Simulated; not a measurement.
# PH+ (doublet): trial inputs and their diagnosis

2 inputs are run for PH+ (doublet) as typed; the log has to tell whether the result can be used and what must change.

The runs use an electronic-structure code, Gaussian basis; the settings change from run to run.

## 1. The geometry

The geometry is a PBE0/def2-TZVP stationary point (not a proven minimum) of the parent state, kept for this charge and spin.

2 atoms, charge 1, spin multiplicity 2.

Atoms are counted from 1 here; the program's logs count them from 0.

Bond lengths: P1–H2 1.428 Å.

## 2. Input 1

The input, in.yaml:

```yaml
crystal:
  periodic: [false, false, false]
  atoms:
    - {symbol: P, position_ang: [0.000000, 0.000000, 0.000000]}
    - {symbol: H, position_ang: [0.000000, 0.000000, 1.428200]}
basis:
  gaussian: {orbitals: aug-cc-pVDZ}
total_charge: 1
magnetization: {spin_polarized: false, initial_magnetization: 1}
correlation: {active_space: {window: {electrons: 1, orbitals: 2}, states: [{multiplicity: 2, weights: [1, 1, 0.5, 1]}]}}
accuracy: high
scf: {lower_state_search: light}
```

On the command line:

```console
dft run in.yaml --threads 1 --pin off --events-out ev --progress --plain --max-ram 2393MiB
```

Output:

```text
Functional definition: HF
  name "HF"
  cite "Fock, Z. Phys. 61, 126 (1930) doi:10.1007/BF01340294"
  parent pbe
  exchange = exact_x
  correlation = 0
603 factors; integrals over basis functions are off by at most 3.3e-9 eV
mean field evaluation 1: about -9276.9062 eV, gradient 5.8e0 eV
mean field evaluation 2: about -9276.9066 eV, gradient 5.8e0 eV
mean field evaluation 4: about -9277.1026 eV, gradient 2.5e-1 eV
mean field evaluation 8: about -9277.1030 eV, gradient 2.6e-8 eV
mean field evaluation 16: about -9277.1030 eV, gradient 3.3e-4 eV
mean field -9277.10297975 eV, -340.9272462594 hartree, gradient 2.7e-8 eV, S^2 0.750000; 2 other end points of the search recorded, 0 dependent functions left out
reference -9277.10297975 eV, -340.9272462594 hartree; 8, 7 occupied and 28, 29 virtual orbitals, 603 factors
Error: 4 states are sought, and the space of determinants holds 2 states of this symmetry and spin
```

Run time: 0.18 s. Hardware: 1 thread of AMD EPYC 9R45, shared host.

**Diagnosis.** The run stopped with an error. It says: «4 states are sought, and the space of determinants holds 2 states of this symmetry and spin». Cure: ask for fewer states or enlarge the space.

## 3. Input 2

The input, in.yaml:

```yaml
crystal:
  periodic: [false, false, false]
  atoms:
    - {symbol: P, position_ang: [0.000000, 0.000000, 0.000000]}
    - {symbol: H, position_ang: [0.000000, 0.000000, 1.428200]}
basis:
  gaussian: {orbitals: def2-TZVPP}
total_charge: 1
magnetization: {spin_polarized: false, initial_magnetization: 1}
correlation: {method: ccsdtq, electrons: all}
accuracy: high
output: {forces: true}
```

Same command.

Output:

```text
Functional definition: HF
  name "HF"
  cite "Fock, Z. Phys. 61, 126 (1930) doi:10.1007/BF01340294"
  parent pbe
  exchange = exact_x
  correlation = 0
729 factors; integrals over basis functions are off by at most 4.0e-9 eV
mean field evaluation 1: about -9277.0107 eV, gradient 7.2e0 eV
mean field evaluation 2: about -9277.0111 eV, gradient 7.2e0 eV
mean field evaluation 4: about -9277.2295 eV, gradient 3.4e-1 eV
mean field evaluation 8: about -9277.2299 eV, gradient 3.9e-4 eV
mean field evaluation 16: about -9277.2292 eV, gradient 3.4e-1 eV
mean field evaluation 32: about -9277.2299 eV, gradient 8.5e-8 eV
mean field -9277.22994733 eV, -340.9319122322 hartree, gradient 8.5e-8 eV, S^2 0.750000; 2 other end points of the search recorded, 0 dependent functions left out
mean field evaluation 64: about -9277.3723 eV, gradient 5.8e-1 eV
reference -9277.22994733 eV, -340.9319122322 hartree; 8, 7 occupied and 48, 49 virtual orbitals, 729 factors
Error: the run needs more than the 2.33 GiB of memory given, because the steps of its equations don't fit beside its arrays
refused for memory
```

It took 65 s on 1 thread of AMD EPYC 9R45, shared host; peak memory 0.62 GiB.

Diagnosis: The run was refused for memory. The method is too large for the memory allowed. Fix: freeze cores, shrink the basis or take a lower level.

## 4. Summary

```
input                      level                ended                                                                                        cause    time
    1    CASSCF(1,2)/aug-cc-pVDZ  stopped by an error  4 states are sought, and the space of determinants holds 2 states of this symmetry and spin  0.18 s
    2  CCSDTQ on ROHF/def2-TZVPP        out of memory                                               the method is too large for the memory allowed    65 s
```

1 stopped by an error, 1 out of memory.
